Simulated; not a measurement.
# CH₅Al (triplet): one geometry, many settings at distance Al1–H4 along a hydrogen transfer = 1.883 Å

What do other methods and options give for CH₅Al (triplet) at this geometry, and how long do they take?

Program: an electronic-structure code, Gaussian basis. Level of theory: the settings change from run to run. These are calculated values, not measurements.

7 further runs of the same task are left out: 1 for a mislabelled method, 6 that didn't finish.

### Step 1. What is computed

The geometry derives from fragments relaxed apart (PBE0/def2-TZVP) and kept rigid, so it is no stationary point. A hydrogen atom is moved between rigid fragments.

7 atoms, charge 0, spin multiplicity 3.

Atoms are counted from 1 here; the program's logs count them from 0.

Bond lengths: Al1–H2 1.586 Å, Al1–H3 1.586 Å, Al1–H4 1.883 Å, H4–C5 1.209 Å, C5–H6 1.079 Å, C5–H7 1.079 Å. Angles: H2–Al1–H3 120.0°, H2–Al1–H4 120.0°, H3–Al1–H4 120.0°, Al1–H4–C5 180.0°, H4–C5–H6 112.6°, H4–C5–H7 112.6°, H6–C5–H7 134.8°.

### Step 2. BCCD on ROHF/cc-pVDZ

in.yaml

```yaml
crystal:
  periodic: [false, false, false]
  atoms:
    - {symbol: Al, position_ang: [-1.010748, 0.000000, 0.000000]}
    - {symbol: H, position_ang: [-1.803672, 1.373384, 0.000000]}
    - {symbol: H, position_ang: [-1.803672, -1.373384, 0.000000]}
    - {symbol: H, position_ang: [0.872252, 0.000000, 0.000000]}
    - {symbol: C, position_ang: [2.081252, 0.000000, 0.000000]}
    - {symbol: H, position_ang: [2.495720, 0.000000, 0.996161]}
    - {symbol: H, position_ang: [2.495720, 0.000000, -0.996161]}
basis:
  gaussian: {orbitals: cc-pVDZ, point_charges: [{charge: 1.00, position_ang: [6.998, 0.614, -0.870]}]}
magnetization: {spin_polarized: false, initial_magnetization: 2}
correlation: {method: bccd, electrons: valence}
scf: {lower_state_search: light}
```

Started as:

```
> dft run in.yaml --threads 1 --pin off --events-out ev --progress --plain --max-ram 2393MiB
```

What it wrote, shortened:

```text
Functional definition: HF
  name "HF"
  cite "Fock, Z. Phys. 61, 126 (1930) doi:10.1007/BF01340294"
  parent pbe
[...]
526 factors; integrals over basis functions are off by at most 1.3e-3 eV
[...]
mean field -7688.18824119 eV, -282.5357066227 hartree, gradient 9.0e-6 eV, S^2 2.000000; 3 other end points of the search recorded, 0 dependent functions left out
determinant -7688.18824119 eV, -282.5357066227 hartree, with singles and doubles -7694.80526314 eV, -282.7788776941 hartree
determinant -7686.88746785 eV, -282.4879040840 hartree, with singles and doubles -7693.63523743 eV, -282.7358800423 hartree
6 core orbitals not correlated: weight in the atoms' cores, before any rotation towards them, 1.000 or more for the frozen orbitals, at most 0.000 for the correlated occupied ones
reference -7688.18824119 eV, -282.5357066227 hartree; 7, 5 occupied and 44, 46 virtual orbitals, 526 factors
second order -5.35000425 eV of doubles, -0.12383426 eV of singles
cycle   1  -6.61872240 eV  change   -1.7e-3 eV  update   3.8e-3
[...]
cycle   7  -6.61587232 eV  change   -3.6e-6 eV  update   9.4e-6
Total energy: -7694.80411351 eV, -282.7788354460 hartree
```

Run time: 2.9 s. Hardware: 1 thread of Arm Neoverse V2, shared host.

From the report: correlation -6.6159 eV; largest double amplitude 0.03.

### Step 3. CISD/6-31G*

Edit in.yaml of step 2 so:

```diff
@@ -11,5 +11,5 @@
 basis:
-  gaussian: {orbitals: cc-pVDZ, point_charges: [{charge: 1.00, position_ang: [6.998, 0.614, -0.870]}]}
+  gaussian: {orbitals: "6-31G*"}
 magnetization: {spin_polarized: false, initial_magnetization: 2}
-correlation: {method: bccd, electrons: valence}
-scf: {lower_state_search: light}
+correlation: {active_space: {ras: {orbitals: [5, 2, 31], electrons: 12, max_holes: 2, max_particles: 2}, fixed_orbitals: true}}
+scf: {lower_state_search: off}
```

The command is unchanged.

What it wrote:

```text
Functional definition: HF
  name "HF"
  cite "Fock, Z. Phys. 61, 126 (1930) doi:10.1007/BF01340294"
  parent pbe
  exchange = exact_x
  correlation = 0
these checks for a lower state are left out or cut short: stability, starts, cluster_reference, orbital_swaps, neighbouring_geometries, increment
467 factors; integrals over basis functions are off by at most 9.7e-4 eV
mean field evaluation 1: about -7686.6157 eV, gradient 1.3e1 eV
mean field evaluation 2: about -7686.6313 eV, gradient 1.3e1 eV
mean field evaluation 4: about -7687.5780 eV, gradient 1.7e0 eV
mean field evaluation 8: about -7687.5904 eV, gradient 6.6e-4 eV
mean field -7687.59037259 eV, -282.5137353566 hartree, gradient 2.5e-6 eV, S^2 2.000000; 0 other end points of the search recorded, 0 dependent functions left out
reference -7687.59037259 eV, -282.5137353566 hartree; 13, 11 occupied and 31, 33 virtual orbitals, 467 factors
state -7692.69440163 eV, -282.7013049642 hartree
Total energy: -7692.69440163 eV, -282.7013049642 hartree
Checks for a lower state left out: stability, starts, cluster_reference, orbital_swaps, neighbouring_geometries, increment
```

Wall time 3.2 s (1 thread of Arm Neoverse V2, shared host).

From the report: 56,716 determinants.

### Step 4. CCSD on ROHF/cc-pVDZ

Edit in.yaml of step 3 so:

```diff
@@ -11,5 +11,6 @@
 basis:
-  gaussian: {orbitals: "6-31G*"}
+  gaussian: {orbitals: cc-pVDZ}
 magnetization: {spin_polarized: false, initial_magnetization: 2}
-correlation: {active_space: {ras: {orbitals: [5, 2, 31], electrons: 12, max_holes: 2, max_particles: 2}, fixed_orbitals: true}}
-scf: {lower_state_search: off}
+correlation: {method: ccsd, electrons: valence}
+scf: {omitted_lower_state_checks: [cluster_reference]}
+output: {forces: true}
```

The command is unchanged.

What it wrote, shortened:

```text
Functional definition: HF
  name "HF"
  cite "Fock, Z. Phys. 61, 126 (1930) doi:10.1007/BF01340294"
  parent pbe
[...]
526 factors; integrals over basis functions are off by at most 1.3e-3 eV
[...]
mean field -7688.18299421 eV, -282.5355137996 hartree, gradient 5.9e-6 eV, S^2 2.000000; 5 other end points of the search recorded, 0 dependent functions left out
6 core orbitals not correlated: weight in the atoms' cores, before any rotation towards them, 1.000 or more for the frozen orbitals, at most 0.000 for the correlated occupied ones
reference -7688.18299421 eV, -282.5355137996 hartree; 7, 5 occupied and 44, 46 virtual orbitals, 526 factors
second order -5.34930388 eV of doubles, -0.12418048 eV of singles
cycle   1  -6.30666429 eV  change   -8.3e-1 eV  update   6.5e-2
[...]
cycle  13  -6.62035044 eV  change    2.4e-7 eV  update   3.6e-7
[...]
Total energy: -7694.80334465 eV, -282.7788071908 hartree
Atom 0 at    -1.010748     0.000000     0.000000 Å, force    -1.079523     0.000000     0.000000 eV/Å
Atom 1 at    -1.803672     1.373384     0.000000 Å, force    -0.247282     0.191768    -0.000000 eV/Å
Atom 2 at    -1.803672    -1.373384     0.000000 Å, force    -0.247282    -0.191768    -0.000000 eV/Å
Atom 3 at     0.872252     0.000000     0.000000 Å, force     2.204156     0.000000    -0.000000 eV/Å
Atom 4 at     2.081252     0.000000     0.000000 Å, force    -2.459972     0.000000    -0.000000 eV/Å
Atom 5 at     2.495720     0.000000     0.996161 Å, force     0.914952     0.000000     0.272041 eV/Å
Atom 6 at     2.495720     0.000000    -0.996161 Å, force     0.914952     0.000000    -0.272041 eV/Å
Dipole moment:     0.224954     0.000000     0.000000 e Å
Checks for a lower state left out: cluster_reference
```

Run time: 4.6 s. Hardware: 1 thread of Arm Neoverse V2, shared host.

From the report: correlation -6.6204 eV; T1 0.019; largest double amplitude 0.04.

### Step 5. BCCD on UHF/cc-pVDZ

Edit in.yaml of step 4 so:

```diff
@@ -12,5 +12,4 @@
   gaussian: {orbitals: cc-pVDZ}
-magnetization: {spin_polarized: false, initial_magnetization: 2}
-correlation: {method: ccsd, electrons: valence}
-scf: {omitted_lower_state_checks: [cluster_reference]}
+magnetization: {spin_polarized: true, initial_magnetization: 2}
+correlation: {method: bccd, electrons: valence}
 output: {forces: true}
```

The command is unchanged.

What it wrote, shortened:

```text
Functional definition: HF
  name "HF"
  cite "Fock, Z. Phys. 61, 126 (1930) doi:10.1007/BF01340294"
  parent pbe
[...]
526 factors; integrals over basis functions are off by at most 1.3e-3 eV
[...]
mean field -7688.42940723 eV, -282.5445693109 hartree, gradient 4.9e-6 eV, S^2 2.030656; 6 other end points of the search recorded, 0 dependent functions left out
determinant -7688.42940723 eV, -282.5445693109 hartree, with singles and doubles -7694.80716462 eV, -282.7789475723 hartree
determinant -7687.39645461 eV, -282.5066090024 hartree, with singles and doubles -7693.88912134 eV, -282.7452101040 hartree
6 core orbitals not correlated: weight in the atoms' cores, before any rotation towards them, 1.000 or more for the frozen orbitals, at most 0.000 for the correlated occupied ones
reference -7688.42940723 eV, -282.5445693109 hartree; 7, 5 occupied and 44, 46 virtual orbitals, 526 factors
second order -5.20182966 eV of doubles, -0.00000000 eV of singles
cycle   1  -6.37378652 eV  change    4.0e-3 eV  update   2.8e-3
[...]
cycle  11  -6.37342274 eV  change   -5.7e-8 eV  update   2.1e-7
[...]
Total energy: -7694.80282997 eV, -282.7787882767 hartree
Atom 0 at    -1.010748     0.000000     0.000000 Å, force    -1.078554    -0.000000     0.000000 eV/Å
Atom 1 at    -1.803672     1.373384     0.000000 Å, force    -0.246910     0.191467    -0.000000 eV/Å
Atom 2 at    -1.803672    -1.373384     0.000000 Å, force    -0.246910    -0.191467     0.000000 eV/Å
Atom 3 at     0.872252     0.000000     0.000000 Å, force     2.195682     0.000000    -0.000000 eV/Å
Atom 4 at     2.081252     0.000000     0.000000 Å, force    -2.452296    -0.000000     0.000000 eV/Å
Atom 5 at     2.495720     0.000000     0.996161 Å, force     0.914494     0.000000     0.270635 eV/Å
Atom 6 at     2.495720     0.000000    -0.996161 Å, force     0.914494     0.000000    -0.270635 eV/Å
Dipole moment:     0.224742     0.000000    -0.000000 e Å
```

It took 7.5 s on 1 thread of Arm Neoverse V2, shared host; peak memory 0.28 GiB.

From the report: ⟨S²⟩ of the determinant 2.031 (pure triplet: 2.00); correlation -6.3734 eV; largest double amplitude 0.04.

### Step 6. CCSD on UHF/cc-pVDZ

Edit in.yaml of step 5 so:

```diff
@@ -13,3 +13,3 @@
 magnetization: {spin_polarized: true, initial_magnetization: 2}
-correlation: {method: bccd, electrons: valence}
+correlation: {method: ccsd, electrons: valence}
 output: {forces: true}
```

Same command.

What it wrote, shortened:

```text
Functional definition: HF
  name "HF"
  cite "Fock, Z. Phys. 61, 126 (1930) doi:10.1007/BF01340294"
  parent pbe
[...]
526 factors; integrals over basis functions are off by at most 1.3e-3 eV
[...]
mean field -7688.42940723 eV, -282.5445693109 hartree, gradient 4.9e-6 eV, S^2 2.030656; 6 other end points of the search recorded, 0 dependent functions left out
determinant -7688.42940723 eV, -282.5445693109 hartree, with singles and doubles -7694.80716462 eV, -282.7789475723 hartree
determinant -7687.39645461 eV, -282.5066090024 hartree, with singles and doubles -7693.88912134 eV, -282.7452101040 hartree
6 core orbitals not correlated: weight in the atoms' cores, before any rotation towards them, 1.000 or more for the frozen orbitals, at most 0.000 for the correlated occupied ones
reference -7688.42940723 eV, -282.5445693109 hartree; 7, 5 occupied and 44, 46 virtual orbitals, 526 factors
second order -5.20182966 eV of doubles, -0.00000000 eV of singles
cycle   1  -6.37782231 eV  change   -6.5e-5 eV  update   4.2e-4
[...]
cycle   9  -6.37793831 eV  change    6.3e-7 eV  update   1.9e-7
[...]
Total energy: -7694.80734554 eV, -282.7789542208 hartree
Atom 0 at    -1.010748     0.000000     0.000000 Å, force    -1.075302    -0.000000    -0.000000 eV/Å
Atom 1 at    -1.803672     1.373384     0.000000 Å, force    -0.247669     0.192209     0.000000 eV/Å
Atom 2 at    -1.803672    -1.373384     0.000000 Å, force    -0.247669    -0.192209     0.000000 eV/Å
Atom 3 at     0.872252     0.000000     0.000000 Å, force     2.191352     0.000000     0.000000 eV/Å
Atom 4 at     2.081252     0.000000     0.000000 Å, force    -2.450662    -0.000000     0.000000 eV/Å
Atom 5 at     2.495720     0.000000     0.996161 Å, force     0.914974    -0.000000     0.272497 eV/Å
Atom 6 at     2.495720     0.000000    -0.996161 Å, force     0.914974     0.000000    -0.272497 eV/Å
Dipole moment:     0.225112    -0.000000     0.000000 e Å
```

Run time: 6 s. Hardware: 1 thread of Arm Neoverse V2, shared host.

From the report: ⟨S²⟩ of the determinant 2.031 (pure triplet: 2.00); correlation -6.3779 eV; T1 0.013; largest double amplitude 0.04.

### Step 7. CCSDT/6-31G

Edit in.yaml of step 6 so:

```diff
@@ -11,5 +11,7 @@
 basis:
-  gaussian: {orbitals: cc-pVDZ}
+  gaussian: {orbitals: 6-31G}
 magnetization: {spin_polarized: true, initial_magnetization: 2}
-correlation: {method: ccsd, electrons: valence}
+hamiltonian: {xc: {name: B3LYP}}
+correlation: {method: ccsdt, electrons: valence}
+scf: {lower_state_search: full}
 output: {forces: true}
```

Same command.

What it wrote, shortened:

```text
Functional definition: B3LYP
  name "B3LYP"
  cite "Stephens, Devlin, Chabalowski & Frisch, J. Phys. Chem. 98, 11623 (1994) doi:10.1021/j100096a001"
  cite "Becke, Phys. Rev. A 38, 3098 (1988) doi:10.1103/PhysRevA.38.3098"
  cite "Lee, Yang & Parr, Phys. Rev. B 37, 785 (1988) doi:10.1103/PhysRevB.37.785"
  cite "Vosko, Wilk & Nusair, Can. J. Phys. 58, 1200 (1980) doi:10.1139/p80-159"
[...]
726 factors; integrals over basis functions are off by at most 2.2e-7 eV
[...]
mean field -7710.44305531 eV, -283.3535559565 hartree, gradient 6.9e-6 eV, S^2 2.007123; 8 other end points of the search recorded, 0 dependent functions left out
6 core orbitals not correlated: weight in the atoms' cores, before any rotation towards them, 1.000 or more for the frozen orbitals, at most 0.000 for the correlated occupied ones
reference -7686.70007104 eV, -282.4810173783 hartree; 7, 5 occupied and 19, 21 virtual orbitals, 726 factors
second order -3.14801810 eV of doubles, -0.16083088 eV of singles
cycle   1  -3.83915189 eV  change   -5.3e-1 eV  update   6.1e-2
[...]
cycle  16  -4.18230169 eV  change    2.3e-9 eV  update   2.5e-7
[...]
Total energy: -7690.88237273 eV, -282.6347141305 hartree
Atom 0 at    -1.010748     0.000000     0.000000 Å, force    -0.792953     0.000000    -0.000000 eV/Å
Atom 1 at    -1.803672     1.373384     0.000000 Å, force    -0.514631     0.607148     0.000000 eV/Å
Atom 2 at    -1.803672    -1.373384     0.000000 Å, force    -0.514631    -0.607148     0.000000 eV/Å
Atom 3 at     0.872252     0.000000     0.000000 Å, force     2.471523    -0.000000     0.000000 eV/Å
Atom 4 at     2.081252     0.000000     0.000000 Å, force    -2.401783     0.000000    -0.000000 eV/Å
Atom 5 at     2.495720     0.000000     0.996161 Å, force     0.876237    -0.000000     0.111091 eV/Å
Atom 6 at     2.495720     0.000000    -0.996161 Å, force     0.876237    -0.000000    -0.111091 eV/Å
Dipole moment:     0.213672     0.000000     0.000000 e Å
```

Run time: 27 s. Hardware: 1 thread of Arm Neoverse V2, shared host; peak memory 0.45 GiB.

From the report: ⟨S²⟩ of the determinant 2.007 (pure triplet: 2.00); correlation -4.1823 eV; T1 0.014; largest double amplitude 0.04. The orbitals are Kohn-Sham ones, so correlation energy and T1 don't compare with those on Hartree-Fock orbitals.

### Step 8. CISD/def2-SVPD

Edit in.yaml of step 7 so:

```diff
@@ -11,7 +11,5 @@
 basis:
-  gaussian: {orbitals: 6-31G}
-magnetization: {spin_polarized: true, initial_magnetization: 2}
-hamiltonian: {xc: {name: B3LYP}}
-correlation: {method: ccsdt, electrons: valence}
-scf: {lower_state_search: full}
-output: {forces: true}
+  gaussian: {orbitals: def2-SVPD}
+magnetization: {spin_polarized: false, initial_magnetization: 2}
+hamiltonian: {pseudopotentials: {relativity: scalar}}
+correlation: {active_space: {ras: {orbitals: [5, 2, 71], electrons: 12, max_holes: 2, max_particles: 2}, fixed_orbitals: true}}
```

Launched as before.

What it wrote:

```text
Functional definition: HF
  name "HF"
  cite "Fock, Z. Phys. 61, 126 (1930) doi:10.1007/BF01340294"
  parent pbe
  exchange = exact_x
  correlation = 0
810 factors; integrals over basis functions are off by at most 1.2e-3 eV
mean field evaluation 1: about -7695.3616 eV, gradient 1.4e1 eV
mean field evaluation 2: about -7695.3662 eV, gradient 1.4e1 eV
mean field evaluation 4: about -7696.4552 eV, gradient 2.1e0 eV
mean field evaluation 8: about -7696.4753 eV, gradient 7.4e-4 eV
mean field evaluation 16: about -7695.4423 eV, gradient 2.8e-3 eV
mean field evaluation 32: about -7695.9013 eV, gradient 4.5e0 eV
mean field -7696.47531756 eV, -282.8402510621 hartree, gradient 1.1e-6 eV, S^2 2.000000; 5 other end points of the search recorded, 0 dependent functions left out
reference -7696.47531756 eV, -282.8402510621 hartree; 13, 11 occupied and 71, 73 virtual orbitals, 810 factors
state -7702.81715652 eV, -283.0733093450 hartree
Total energy: -7702.81715652 eV, -283.0733093450 hartree
Relativity: scalar
```

Run time: 23 s. Hardware: 1 thread of Arm Neoverse V2, shared host; peak memory 0.31 GiB.

From the report: 284,144 determinants.

### Step 9. CCSD(T) on ROHF/cc-pVDZ

Edit in.yaml of step 8 so:

```diff
@@ -11,5 +11,7 @@
 basis:
-  gaussian: {orbitals: def2-SVPD}
+  gaussian: {orbitals: cc-pVDZ}
 magnetization: {spin_polarized: false, initial_magnetization: 2}
-hamiltonian: {pseudopotentials: {relativity: scalar}}
-correlation: {active_space: {ras: {orbitals: [5, 2, 71], electrons: 12, max_holes: 2, max_particles: 2}, fixed_orbitals: true}}
+correlation: {method: ccsd_t, electrons: outside_noble_gas, diis_vectors: 2}
+accuracy: high
+scf: {lower_state_search: off}
+output: {forces: true}
```

The command is unchanged.

What it wrote, shortened:

```text
Functional definition: HF
  name "HF"
  cite "Fock, Z. Phys. 61, 126 (1930) doi:10.1007/BF01340294"
  parent pbe
[...]
1259 factors; integrals over basis functions are off by at most 3.7e-9 eV
[...]
mean field -7688.18304665 eV, -282.5355157266 hartree, gradient 4.8e-8 eV, S^2 2.000000; 0 other end points of the search recorded, 0 dependent functions left out
6 core orbitals not correlated: weight in the atoms' cores, before any rotation towards them, 1.000 or more for the frozen orbitals, at most 0.000 for the correlated occupied ones
reference -7688.18304665 eV, -282.5355157266 hartree; 7, 5 occupied and 44, 46 virtual orbitals, 1259 factors
second order -5.34934357 eV of doubles, -0.12418009 eV of singles
cycle   1  -6.30665404 eV  change   -8.3e-1 eV  update   6.5e-2
[...]
cycle  28  -6.62033309 eV  change    1.0e-9 eV  update   1.2e-9
perturbative correction -0.13227910 eV, -0.0048611672 hartree
[...]
Total energy: -7694.93565883 eV, -282.7836696473 hartree
Atom 0 at    -1.010748     0.000000     0.000000 Å, force    -1.032252    -0.000000    -0.000000 eV/Å
Atom 1 at    -1.803672     1.373384     0.000000 Å, force    -0.257257     0.208247     0.000000 eV/Å
Atom 2 at    -1.803672    -1.373384     0.000000 Å, force    -0.257257    -0.208247     0.000000 eV/Å
Atom 3 at     0.872252     0.000000     0.000000 Å, force     2.138162     0.000000     0.000000 eV/Å
Atom 4 at     2.081252     0.000000     0.000000 Å, force    -2.440119    -0.000000    -0.000000 eV/Å
Atom 5 at     2.495720     0.000000     0.996161 Å, force     0.924361     0.000000     0.315747 eV/Å
Atom 6 at     2.495720     0.000000    -0.996161 Å, force     0.924361     0.000000    -0.315747 eV/Å
Dipole moment:     0.224839    -0.000000     0.000000 e Å
Checks for a lower state left out: starts, cluster_reference, orbital_swaps, neighbouring_geometries, increment
```

Wall time 19 s (1 thread of Arm Neoverse V2, shared host); peak memory 0.43 GiB.

From the report: correlation -6.7526 eV; T1 0.019; largest double amplitude 0.04.

### Step 10. All runs side by side

Where basis and cores are those of an earlier UCCSDT(Q)/cc-pVDZ run (-7694.9689 eV), and the state is the same kind, the miss against it is given.

| level | correlated | functions | energy (eV) | from UCCSDT(Q) (meV) | time |
| --- | --- | --- | --- | --- | --- |
| BCCD on ROHF/cc-pVDZ (beside a point charge) | valence | 57 | -7694.8041 |  | 2.9 s |
| CISD/6-31G* | valence | 44 | -7692.6944 |  | 3.2 s |
| CCSD on ROHF/cc-pVDZ | valence | 57 | -7694.8033 | 165.5 | 4.6 s |
| BCCD on UHF/cc-pVDZ | valence | 57 | -7694.8028 | 166.0 | 7.5 s |
| CCSD on UHF/cc-pVDZ | valence | 57 | -7694.8073 | 161.5 | 6 s |
| CCSDT/6-31G (on B3LYP orbitals) | valence | 32 | -7690.8824 |  | 27 s |
| CISD/def2-SVPD (relativity set) | valence | 84 | -7702.8172 |  | 23 s |
| CCSD(T) on ROHF/cc-pVDZ | outside noble gas | 57 | -7694.9357 | 33.2 | 19 s |

### Step 11. Summary of results

| quantity | value |
| --- | --- |
| runs | 8 |
| quickest | BCCD on ROHF/cc-pVDZ (beside a point charge), 2.9 s |
| slowest | CCSDT/6-31G (on B3LYP orbitals), 27 s |

What this shows: Total energies in different bases, with other cores or another treatment of relativity can't be set against each other. CCSDT/6-31G (on B3LYP orbitals) took 9 times as long as BCCD on ROHF/cc-pVDZ (beside a point charge); the jobs differ in more than the method. Among the correlated runs with a miss given, it spans +33 to +166 meV.
